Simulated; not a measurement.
In PBEsol in a plane-wave PAW code, Mo in the bcc (W type) structure (Im-3m) relaxes to a = 3.129 Å.

Electronic character: metallic (no gap). Gap from PBEsol with spin–orbit coupling: none (metallic).

The bulk modulus is 281 GPa. The relaxed-ion elastic constants in GPa are C11 = 496, C12 = 173, C44 = 107. The elastic constants imply a Debye temperature near 467 K.

Measured, for comparison: a (Å) 3.141 [static lattice; 0 K; as given in Daniel Mejia-Rodriguez, S. B. Trickey, Physical review. B. (2018), arXiv:1807.09216] against 3.129; B₀ (GPa) 265 [static lattice; 0 K; as given in Vázquez-Parga, Fernández-Martínez, Viñes, J. Chem. Theory Comput. (2023), doi:10.1021/acs.jctc.3c00612] against 281; C11 (GPa) 478 [0 K or low temperature; 0 K; as given in X. Gong, A. Dal Corso, The Journal of Chemical Physics (2024), arXiv:2406.16634] against 496. The calculation is for a static lattice.

Symmetry was held in the PBEsol relaxation. The run is not spin-polarised. As this level gives no gap, shear constants depend on the k-mesh and smearing (Fermi–Dirac, 0.1 eV here). Scalar-relativistic: spin–orbit coupling is off unless named, which matters more the heavier the elements.

Potentials: the earlier of the program's two PAW sets. The files were generated under PBE; for other functionals the program regenerates the frozen cores, and for LDA and PBEsol the local potential too.
